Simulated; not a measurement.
**BeBH3 (singlet): B3LYP, r2SCAN0 over a scan of the distance Be2–H5, 6-31G**

Aim: run BeBH3 (singlet) with these functionals over a scan of the distance Be2–H5, and hold them against the top wave-function level at the same points.

Program: an electronic-structure code, Gaussian basis. Level of theory: 6-31G, all electrons in the functionals. These are calculated values, not measurements.

To be run: B3LYP, r2SCAN0, at 1.048 Å; 1.185 Å; 1.341 Å; 1.449 Å; 1.654 Å; 1.892 Å; 2.172 Å; 2.538 Å; 2.953 Å; 3.696 Å; 4.462 Å.

38 further runs of the same task are left out: 22 for a known fault of the program, 13 that didn't finish, 3 set aside as unsound or not needed. Runs told in other sessions of the task aren't counted.

### Step 1. The system

The geometry derives from a PBE0/def2-TZVP stationary point (not a proven minimum). One bond is set to the value named and the two fragments are kept rigid.

5 atoms, charge 0, spin multiplicity 1.

Atoms are counted from 1 here; the program's logs count them from 0.

Bond lengths: B1–Be2 1.873 Å, B1–H3 1.202 Å, B1–H4 1.202 Å, Be2–H5 1.341 Å. Angles: Be2–B1–H3 123.4°, Be2–B1–H4 123.4°, H3–B1–H4 113.2°, B1–Be2–H5 180.0°.

No dispersion term is added. B3LYP takes the VWN-RPA correlation.

The geometry shown and the zero of energy belong to the point 1.341 Å. The yardstick, FCI, and other wave-function levels (R restricted, U unrestricted, valence and pair active spaces) come from earlier runs.

### Step 2. B3LYP, 1.048 Å

File in.yaml:

```yaml
crystal:
  periodic: [false, false, false]
  atoms:
    - {symbol: B, position_ang: [0.000000, 0.000000, 0.809358]}
    - {symbol: Be, position_ang: [0.000000, 0.000000, -1.063803]}
    - {symbol: H, position_ang: [0.000000, 1.003181, 1.471214]}
    - {symbol: H, position_ang: [0.000000, -1.003180, 1.471214]}
    - {symbol: H, position_ang: [0.000000, 0.000000, -2.111803]}
basis:
  gaussian: {orbitals: 6-31G}
hamiltonian: {xc: {name: B3LYP}}
```

On the command line:

```console
dft run in.yaml --threads 1 --pin off --events-out ev --progress --plain --max-ram 2393MiB
```

Output:

```text
Functional definition: B3LYP
  name "B3LYP"
  cite "Stephens, Devlin, Chabalowski & Frisch, J. Phys. Chem. 98, 11623 (1994) doi:10.1021/j100096a001"
  cite "Becke, Phys. Rev. A 38, 3098 (1988) doi:10.1103/PhysRevA.38.3098"
  cite "Lee, Yang & Parr, Phys. Rev. B 37, 785 (1988) doi:10.1103/PhysRevB.37.785"
  cite "Vosko, Wilk & Nusair, Can. J. Phys. 58, 1200 (1980) doi:10.1139/p80-159"
  parameter a0 = 0.2
  parameter ax = 0.72
  parameter ac = 0.81
  exchange = (1 - a0 - ax)*slater_x + ax*b88_x + a0*exact_x
  correlation = (1 - ac)*vwn_rpa_c + ac*lyp_c
347 factors; integrals over basis functions are off by at most 2.5e-4 eV
mean field evaluation 1: about -1122.7223 eV, gradient 1.4e1 eV
mean field evaluation 2: about -1123.2762 eV, gradient 7.8e0 eV
mean field evaluation 4: about -1123.5072 eV, gradient 6.1e-2 eV
mean field evaluation 8: about -1123.4908 eV, gradient 4.2e-4 eV
mean field -1123.49084246 eV, -41.2875269310 hartree, gradient 4.0e-5 eV, S^2 0.000000; 0 other end points of the search recorded, 0 dependent functions left out
reference -1123.49105042 eV, -41.2875345733 hartree; 6, 6 occupied and 18, 18 virtual orbitals, 347 factors
Total energy: -1123.49105042 eV, -41.2875345733 hartree
```

Wall time 0.27 s (1 thread of AMD EPYC 9B14, shared host).

### Step 3. B3LYP, 1.185 Å

File in.yaml:

```yaml
crystal:
  periodic: [false, false, false]
  atoms:
    - {symbol: B, position_ang: [0.000000, 0.000000, 0.815402]}
    - {symbol: Be, position_ang: [0.000000, 0.000000, -1.057759]}
    - {symbol: H, position_ang: [0.000000, 1.003181, 1.477258]}
    - {symbol: H, position_ang: [0.000000, -1.003180, 1.477258]}
    - {symbol: H, position_ang: [0.000000, 0.000000, -2.242759]}
basis:
  gaussian: {orbitals: 6-31G}
hamiltonian: {xc: {name: B3LYP}}
```

Same command.

Output (excerpt; [...] marks lines left out):

```text
Functional definition: B3LYP
  name "B3LYP"
  cite "Stephens, Devlin, Chabalowski & Frisch, J. Phys. Chem. 98, 11623 (1994) doi:10.1021/j100096a001"
  cite "Becke, Phys. Rev. A 38, 3098 (1988) doi:10.1103/PhysRevA.38.3098"
  cite "Lee, Yang & Parr, Phys. Rev. B 37, 785 (1988) doi:10.1103/PhysRevB.37.785"
  cite "Vosko, Wilk & Nusair, Can. J. Phys. 58, 1200 (1980) doi:10.1139/p80-159"
[...]
347 factors; integrals over basis functions are off by at most 2.5e-4 eV
[...]
mean field -1124.24613515 eV, -41.3152834252 hartree, gradient 3.0e-5 eV, S^2 0.000000; 0 other end points of the search recorded, 0 dependent functions left out
reference -1124.24634223 eV, -41.3152910354 hartree; 6, 6 occupied and 18, 18 virtual orbitals, 347 factors
Total energy: -1124.24634223 eV, -41.3152910354 hartree
```

Run time: 0.27 s. Hardware: 1 thread of AMD EPYC 9B14, shared host.

### Step 4. B3LYP, 1.341 Å

File in.yaml:

```yaml
crystal:
  periodic: [false, false, false]
  atoms:
    - {symbol: B, position_ang: [0.000000, 0.000000, 0.822294]}
    - {symbol: Be, position_ang: [0.000000, 0.000000, -1.050867]}
    - {symbol: H, position_ang: [0.000000, 1.003181, 1.484150]}
    - {symbol: H, position_ang: [0.000000, -1.003180, 1.484150]}
    - {symbol: H, position_ang: [0.000000, 0.000000, -2.392096]}
basis:
  gaussian: {orbitals: 6-31G}
hamiltonian: {xc: {name: B3LYP}}
```

Launched as before.

Output (excerpt; [...] marks lines left out):

```text
Functional definition: B3LYP
  name "B3LYP"
  cite "Stephens, Devlin, Chabalowski & Frisch, J. Phys. Chem. 98, 11623 (1994) doi:10.1021/j100096a001"
  cite "Becke, Phys. Rev. A 38, 3098 (1988) doi:10.1103/PhysRevA.38.3098"
  cite "Lee, Yang & Parr, Phys. Rev. B 37, 785 (1988) doi:10.1103/PhysRevB.37.785"
  cite "Vosko, Wilk & Nusair, Can. J. Phys. 58, 1200 (1980) doi:10.1139/p80-159"
[...]
347 factors; integrals over basis functions are off by at most 2.5e-4 eV
[...]
mean field -1124.46137937 eV, -41.3231935046 hartree, gradient 3.2e-5 eV, S^2 0.000000; 0 other end points of the search recorded, 0 dependent functions left out
reference -1124.46158392 eV, -41.3232010215 hartree; 6, 6 occupied and 18, 18 virtual orbitals, 347 factors
Total energy: -1124.46158392 eV, -41.3232010215 hartree
```

Run time: 0.27 s. Hardware: 1 thread of AMD EPYC 9B14, shared host.

### Step 5. B3LYP, 1.449 Å

File in.yaml:

```yaml
crystal:
  periodic: [false, false, false]
  atoms:
    - {symbol: B, position_ang: [0.000000, 0.000000, 0.827049]}
    - {symbol: Be, position_ang: [0.000000, 0.000000, -1.046112]}
    - {symbol: H, position_ang: [0.000000, 1.003181, 1.488905]}
    - {symbol: H, position_ang: [0.000000, -1.003180, 1.488905]}
    - {symbol: H, position_ang: [0.000000, 0.000000, -2.495112]}
basis:
  gaussian: {orbitals: 6-31G}
hamiltonian: {xc: {name: B3LYP}}
```

Same command.

Output (excerpt; [...] marks lines left out):

```text
Functional definition: B3LYP
  name "B3LYP"
  cite "Stephens, Devlin, Chabalowski & Frisch, J. Phys. Chem. 98, 11623 (1994) doi:10.1021/j100096a001"
  cite "Becke, Phys. Rev. A 38, 3098 (1988) doi:10.1103/PhysRevA.38.3098"
  cite "Lee, Yang & Parr, Phys. Rev. B 37, 785 (1988) doi:10.1103/PhysRevB.37.785"
  cite "Vosko, Wilk & Nusair, Can. J. Phys. 58, 1200 (1980) doi:10.1139/p80-159"
[...]
347 factors; integrals over basis functions are off by at most 2.5e-4 eV
[...]
mean field -1124.38100159 eV, -41.3202396757 hartree, gradient 1.2e-5 eV, S^2 0.000000; 0 other end points of the search recorded, 0 dependent functions left out
reference -1124.38120586 eV, -41.3202471826 hartree; 6, 6 occupied and 18, 18 virtual orbitals, 347 factors
Total energy: -1124.38120586 eV, -41.3202471826 hartree
```

It took 0.27 s on 1 thread of AMD EPYC 9B14, shared host.

From 1.341 Å: +7.8 kJ/mol.

### Step 6. B3LYP, 1.654 Å

File in.yaml:

```yaml
crystal:
  periodic: [false, false, false]
  atoms:
    - {symbol: B, position_ang: [0.000000, 0.000000, 0.836093]}
    - {symbol: Be, position_ang: [0.000000, 0.000000, -1.037068]}
    - {symbol: H, position_ang: [0.000000, 1.003181, 1.497949]}
    - {symbol: H, position_ang: [0.000000, -1.003180, 1.497949]}
    - {symbol: H, position_ang: [0.000000, 0.000000, -2.691068]}
basis:
  gaussian: {orbitals: 6-31G}
hamiltonian: {xc: {name: B3LYP}}
```

The command is unchanged.

Output (excerpt; [...] marks lines left out):

```text
Functional definition: B3LYP
  name "B3LYP"
  cite "Stephens, Devlin, Chabalowski & Frisch, J. Phys. Chem. 98, 11623 (1994) doi:10.1021/j100096a001"
  cite "Becke, Phys. Rev. A 38, 3098 (1988) doi:10.1103/PhysRevA.38.3098"
  cite "Lee, Yang & Parr, Phys. Rev. B 37, 785 (1988) doi:10.1103/PhysRevB.37.785"
  cite "Vosko, Wilk & Nusair, Can. J. Phys. 58, 1200 (1980) doi:10.1139/p80-159"
[...]
347 factors; integrals over basis functions are off by at most 2.5e-4 eV
[...]
mean field -1123.96352568 eV, -41.3048977189 hartree, gradient 1.8e-5 eV, S^2 0.000000; 0 other end points of the search recorded, 0 dependent functions left out
reference -1123.96373250 eV, -41.3049053194 hartree; 6, 6 occupied and 18, 18 virtual orbitals, 347 factors
Total energy: -1123.96373250 eV, -41.3049053194 hartree
```

It took 0.27 s on 1 thread of AMD EPYC 9B14, shared host.

From 1.341 Å: +48.0 kJ/mol.

### Step 7. B3LYP, 1.892 Å

File in.yaml:

```yaml
crystal:
  periodic: [false, false, false]
  atoms:
    - {symbol: B, position_ang: [0.000000, 0.000000, 0.846593]}
    - {symbol: Be, position_ang: [0.000000, 0.000000, -1.026568]}
    - {symbol: H, position_ang: [0.000000, 1.003181, 1.508449]}
    - {symbol: H, position_ang: [0.000000, -1.003180, 1.508449]}
    - {symbol: H, position_ang: [0.000000, 0.000000, -2.918568]}
basis:
  gaussian: {orbitals: 6-31G}
hamiltonian: {xc: {name: B3LYP}}
```

The command is unchanged.

Output (excerpt; [...] marks lines left out):

```text
Functional definition: B3LYP
  name "B3LYP"
  cite "Stephens, Devlin, Chabalowski & Frisch, J. Phys. Chem. 98, 11623 (1994) doi:10.1021/j100096a001"
  cite "Becke, Phys. Rev. A 38, 3098 (1988) doi:10.1103/PhysRevA.38.3098"
  cite "Lee, Yang & Parr, Phys. Rev. B 37, 785 (1988) doi:10.1103/PhysRevB.37.785"
  cite "Vosko, Wilk & Nusair, Can. J. Phys. 58, 1200 (1980) doi:10.1139/p80-159"
[...]
347 factors; integrals over basis functions are off by at most 2.5e-4 eV
[...]
mean field -1123.29463067 eV, -41.2803162808 hartree, gradient 3.2e-5 eV, S^2 0.000000; 0 other end points of the search recorded, 0 dependent functions left out
reference -1123.29484059 eV, -41.2803239950 hartree; 6, 6 occupied and 18, 18 virtual orbitals, 347 factors
Total energy: -1123.29484059 eV, -41.2803239950 hartree
```

Wall time 0.27 s (1 thread of AMD EPYC 9B14, shared host).

From 1.341 Å: +112.6 kJ/mol.

### Step 8. B3LYP, 2.172 Å

File in.yaml:

```yaml
crystal:
  periodic: [false, false, false]
  atoms:
    - {symbol: B, position_ang: [0.000000, 0.000000, 0.858945]}
    - {symbol: Be, position_ang: [0.000000, 0.000000, -1.014216]}
    - {symbol: H, position_ang: [0.000000, 1.003181, 1.520801]}
    - {symbol: H, position_ang: [0.000000, -1.003180, 1.520801]}
    - {symbol: H, position_ang: [0.000000, 0.000000, -3.186216]}
basis:
  gaussian: {orbitals: 6-31G}
magnetization: {spin_polarized: true, initial_magnetization: 0}
hamiltonian: {xc: {name: B3LYP}}
```

Same command.

Output (excerpt; [...] marks lines left out):

```text
Functional definition: B3LYP
  name "B3LYP"
  cite "Stephens, Devlin, Chabalowski & Frisch, J. Phys. Chem. 98, 11623 (1994) doi:10.1021/j100096a001"
  cite "Becke, Phys. Rev. A 38, 3098 (1988) doi:10.1103/PhysRevA.38.3098"
  cite "Lee, Yang & Parr, Phys. Rev. B 37, 785 (1988) doi:10.1103/PhysRevB.37.785"
  cite "Vosko, Wilk & Nusair, Can. J. Phys. 58, 1200 (1980) doi:10.1139/p80-159"
[...]
347 factors; integrals over basis functions are off by at most 2.5e-4 eV
[...]
mean field -1122.46919355 eV, -41.2499820260 hartree, gradient 1.4e-5 eV, S^2 0.000000; 1 other end points of the search recorded, 0 dependent functions left out
reference -1122.46940345 eV, -41.2499897398 hartree; 6, 6 occupied and 18, 18 virtual orbitals, 347 factors
Total energy: -1122.46940345 eV, -41.2499897398 hartree
```

Run time: 0.42 s. Hardware: 1 thread of AMD EPYC 9B14, shared host.

From the report: ⟨S²⟩ of the determinant 0.000 (pure singlet: 0.00).

From 1.341 Å: +192.2 kJ/mol.

### Step 9. B3LYP, 2.538 Å

File in.yaml:

```yaml
crystal:
  periodic: [false, false, false]
  atoms:
    - {symbol: B, position_ang: [0.000000, 0.000000, 0.875092]}
    - {symbol: Be, position_ang: [0.000000, 0.000000, -0.998069]}
    - {symbol: H, position_ang: [0.000000, 1.003181, 1.536948]}
    - {symbol: H, position_ang: [0.000000, -1.003180, 1.536948]}
    - {symbol: H, position_ang: [0.000000, 0.000000, -3.536069]}
basis:
  gaussian: {orbitals: 6-31G}
magnetization: {spin_polarized: true, initial_magnetization: 0}
hamiltonian: {xc: {name: B3LYP}}
```

The command is unchanged.

Output (excerpt; [...] marks lines left out):

```text
Functional definition: B3LYP
  name "B3LYP"
  cite "Stephens, Devlin, Chabalowski & Frisch, J. Phys. Chem. 98, 11623 (1994) doi:10.1021/j100096a001"
  cite "Becke, Phys. Rev. A 38, 3098 (1988) doi:10.1103/PhysRevA.38.3098"
  cite "Lee, Yang & Parr, Phys. Rev. B 37, 785 (1988) doi:10.1103/PhysRevB.37.785"
  cite "Vosko, Wilk & Nusair, Can. J. Phys. 58, 1200 (1980) doi:10.1139/p80-159"
[...]
347 factors; integrals over basis functions are off by at most 2.5e-4 eV
[...]
mean field -1121.49236518 eV, -41.2140842455 hartree, gradient 7.2e-6 eV, S^2 0.050019; 4 other end points of the search recorded, 0 dependent functions left out
reference -1121.49257270 eV, -41.2140918716 hartree; 6, 6 occupied and 18, 18 virtual orbitals, 347 factors
Total energy: -1121.49257270 eV, -41.2140918716 hartree
```

Wall time 0.84 s (1 thread of AMD EPYC 9B14, shared host).

From the report: ⟨S²⟩ of the determinant 0.050 (pure singlet: 0.00).

From 1.341 Å: +286.5 kJ/mol.

### Step 10. B3LYP, 2.953 Å

File in.yaml:

```yaml
crystal:
  periodic: [false, false, false]
  atoms:
    - {symbol: B, position_ang: [0.000000, 0.000000, 0.893401]}
    - {symbol: Be, position_ang: [0.000000, 0.000000, -0.979760]}
    - {symbol: H, position_ang: [0.000000, 1.003181, 1.555257]}
    - {symbol: H, position_ang: [0.000000, -1.003180, 1.555257]}
    - {symbol: H, position_ang: [0.000000, 0.000000, -3.932760]}
basis:
  gaussian: {orbitals: 6-31G}
magnetization: {spin_polarized: true, initial_magnetization: 0}
hamiltonian: {xc: {name: B3LYP}}
```

Launched as before.

Output (excerpt; [...] marks lines left out):

```text
Functional definition: B3LYP
  name "B3LYP"
  cite "Stephens, Devlin, Chabalowski & Frisch, J. Phys. Chem. 98, 11623 (1994) doi:10.1021/j100096a001"
  cite "Becke, Phys. Rev. A 38, 3098 (1988) doi:10.1103/PhysRevA.38.3098"
  cite "Lee, Yang & Parr, Phys. Rev. B 37, 785 (1988) doi:10.1103/PhysRevB.37.785"
  cite "Vosko, Wilk & Nusair, Can. J. Phys. 58, 1200 (1980) doi:10.1139/p80-159"
[...]
347 factors; integrals over basis functions are off by at most 2.5e-4 eV
[...]
mean field -1120.81920625 eV, -41.1893461111 hartree, gradient 1.1e-5 eV, S^2 0.555861; 3 other end points of the search recorded, 0 dependent functions left out
reference -1120.81942519 eV, -41.1893541571 hartree; 6, 6 occupied and 18, 18 virtual orbitals, 347 factors
Total energy: -1120.81942519 eV, -41.1893541571 hartree
```

It took 0.9 s on 1 thread of AMD EPYC 9B14, shared host.

From the report: ⟨S²⟩ of the determinant 0.556 (pure singlet: 0.00). The determinant of B3LYP (⟨S²⟩ 0.56) is far from a pure spin state, so its energy mixes those of several spin states; that is harmless only where they are near-degenerate.

From 1.341 Å: +351.4 kJ/mol.

### Step 11. B3LYP, 3.696 Å

File in.yaml:

```yaml
crystal:
  periodic: [false, false, false]
  atoms:
    - {symbol: B, position_ang: [0.000000, 0.000000, 0.926180]}
    - {symbol: Be, position_ang: [0.000000, 0.000000, -0.946981]}
    - {symbol: H, position_ang: [0.000000, 1.003181, 1.588035]}
    - {symbol: H, position_ang: [0.000000, -1.003180, 1.588036]}
    - {symbol: H, position_ang: [0.000000, 0.000000, -4.642981]}
basis:
  gaussian: {orbitals: 6-31G}
magnetization: {spin_polarized: true, initial_magnetization: 0}
hamiltonian: {xc: {name: B3LYP}}
```

The command is unchanged.

Output (excerpt; [...] marks lines left out):

```text
Functional definition: B3LYP
  name "B3LYP"
  cite "Stephens, Devlin, Chabalowski & Frisch, J. Phys. Chem. 98, 11623 (1994) doi:10.1021/j100096a001"
  cite "Becke, Phys. Rev. A 38, 3098 (1988) doi:10.1103/PhysRevA.38.3098"
  cite "Lee, Yang & Parr, Phys. Rev. B 37, 785 (1988) doi:10.1103/PhysRevB.37.785"
  cite "Vosko, Wilk & Nusair, Can. J. Phys. 58, 1200 (1980) doi:10.1139/p80-159"
[...]
347 factors; integrals over basis functions are off by at most 2.8e-4 eV
[...]
mean field -1120.39313296 eV, -41.1736882066 hartree, gradient 2.5e-5 eV, S^2 0.900951; 3 other end points of the search recorded, 0 dependent functions left out
reference -1120.39337615 eV, -41.1736971435 hartree; 6, 6 occupied and 18, 18 virtual orbitals, 347 factors
Total energy: -1120.39337615 eV, -41.1736971435 hartree
```

Wall time 0.84 s (1 thread of AMD EPYC 9B14, shared host).

From the report: ⟨S²⟩ of the determinant 0.901 (pure singlet: 0.00). The determinant of B3LYP (⟨S²⟩ 0.90) is far from a pure spin state, so its energy mixes those of several spin states; that is harmless only where they are near-degenerate.

From 1.341 Å: +392.5 kJ/mol.

### Step 12. B3LYP, 4.462 Å

File in.yaml:

```yaml
crystal:
  periodic: [false, false, false]
  atoms:
    - {symbol: B, position_ang: [0.000000, 0.000000, 0.959973]}
    - {symbol: Be, position_ang: [0.000000, 0.000000, -0.913188]}
    - {symbol: H, position_ang: [0.000000, 1.003181, 1.621829]}
    - {symbol: H, position_ang: [0.000000, -1.003180, 1.621829]}
    - {symbol: H, position_ang: [0.000000, 0.000000, -5.375188]}
basis:
  gaussian: {orbitals: 6-31G}
magnetization: {spin_polarized: true, initial_magnetization: 0}
hamiltonian: {xc: {name: B3LYP}}
```

The command is unchanged.

Output (excerpt; [...] marks lines left out):

```text
Functional definition: B3LYP
  name "B3LYP"
  cite "Stephens, Devlin, Chabalowski & Frisch, J. Phys. Chem. 98, 11623 (1994) doi:10.1021/j100096a001"
  cite "Becke, Phys. Rev. A 38, 3098 (1988) doi:10.1103/PhysRevA.38.3098"
  cite "Lee, Yang & Parr, Phys. Rev. B 37, 785 (1988) doi:10.1103/PhysRevB.37.785"
  cite "Vosko, Wilk & Nusair, Can. J. Phys. 58, 1200 (1980) doi:10.1139/p80-159"
[...]
347 factors; integrals over basis functions are off by at most 3.1e-4 eV
[...]
mean field -1120.29299691 eV, -41.1700082747 hartree, gradient 1.3e-5 eV, S^2 0.989979; 3 other end points of the search recorded, 0 dependent functions left out
reference -1120.29325919 eV, -41.1700179130 hartree; 6, 6 occupied and 18, 18 virtual orbitals, 347 factors
Total energy: -1120.29325919 eV, -41.1700179130 hartree
```

It took 0.84 s on 1 thread of AMD EPYC 9B14, shared host.

From the report: ⟨S²⟩ of the determinant 0.990 (pure singlet: 0.00). The determinant of B3LYP (⟨S²⟩ 0.99) is far from a pure spin state, so its energy mixes those of several spin states; that is harmless only where they are near-degenerate.

From 1.341 Å: +402.2 kJ/mol.

### Step 13. r2SCAN0, 1.048 Å

File in.yaml:

```yaml
crystal:
  periodic: [false, false, false]
  atoms:
    - {symbol: B, position_ang: [0.000000, 0.000000, 0.809358]}
    - {symbol: Be, position_ang: [0.000000, 0.000000, -1.063803]}
    - {symbol: H, position_ang: [0.000000, 1.003181, 1.471214]}
    - {symbol: H, position_ang: [0.000000, -1.003180, 1.471214]}
    - {symbol: H, position_ang: [0.000000, 0.000000, -2.111803]}
basis:
  gaussian: {orbitals: 6-31G}
hamiltonian: {xc: {name: r2SCAN0}}
```

The command is unchanged.

Output (excerpt; [...] marks lines left out):

```text
Functional definition: r2SCAN0
  name "r2SCAN0"
  cite "Bursch, Neugebauer, Ehlert & Grimme, J. Chem. Phys. 156, 134105 (2022) doi:10.1063/5.0086040"
  cite "Furness, Kaplan, Ning, Perdew & Sun, J. Phys. Chem. Lett. 11, 8208 (2020) doi:10.1021/acs.jpclett.0c02405"
  cite "Furness, Kaplan, Ning, Perdew & Sun, J. Phys. Chem. Lett. 11, 9248 (2020) doi:10.1021/acs.jpclett.0c03077"
  parent r2scan
[...]
347 factors; integrals over basis functions are off by at most 2.5e-4 eV
[...]
mean field -1121.89427746 eV, -41.2288542494 hartree, gradient 2.0e-5 eV, S^2 0.000000; 0 other end points of the search recorded, 0 dependent functions left out
reference -1121.89428406 eV, -41.2288544920 hartree; 6, 6 occupied and 18, 18 virtual orbitals, 347 factors
Total energy: -1121.89428406 eV, -41.2288544920 hartree
```

Wall time 0.48 s (1 thread of AMD EPYC 9B14, shared host).

### Step 14. r2SCAN0, 1.185 Å

File in.yaml:

```yaml
crystal:
  periodic: [false, false, false]
  atoms:
    - {symbol: B, position_ang: [0.000000, 0.000000, 0.815402]}
    - {symbol: Be, position_ang: [0.000000, 0.000000, -1.057759]}
    - {symbol: H, position_ang: [0.000000, 1.003181, 1.477258]}
    - {symbol: H, position_ang: [0.000000, -1.003180, 1.477258]}
    - {symbol: H, position_ang: [0.000000, 0.000000, -2.242759]}
basis:
  gaussian: {orbitals: 6-31G}
hamiltonian: {xc: {name: r2SCAN0}}
```

Same command.

Output (excerpt; [...] marks lines left out):

```text
Functional definition: r2SCAN0
  name "r2SCAN0"
  cite "Bursch, Neugebauer, Ehlert & Grimme, J. Chem. Phys. 156, 134105 (2022) doi:10.1063/5.0086040"
  cite "Furness, Kaplan, Ning, Perdew & Sun, J. Phys. Chem. Lett. 11, 8208 (2020) doi:10.1021/acs.jpclett.0c02405"
  cite "Furness, Kaplan, Ning, Perdew & Sun, J. Phys. Chem. Lett. 11, 9248 (2020) doi:10.1021/acs.jpclett.0c03077"
  parent r2scan
[...]
347 factors; integrals over basis functions are off by at most 2.5e-4 eV
[...]
mean field -1122.67040062 eV, -41.2573762494 hartree, gradient 2.5e-5 eV, S^2 0.000000; 0 other end points of the search recorded, 0 dependent functions left out
reference -1122.67040709 eV, -41.2573764871 hartree; 6, 6 occupied and 18, 18 virtual orbitals, 347 factors
Total energy: -1122.67040709 eV, -41.2573764871 hartree
```

It took 0.48 s on 1 thread of AMD EPYC 9B14, shared host.

(Continued in part 2 of 2.)
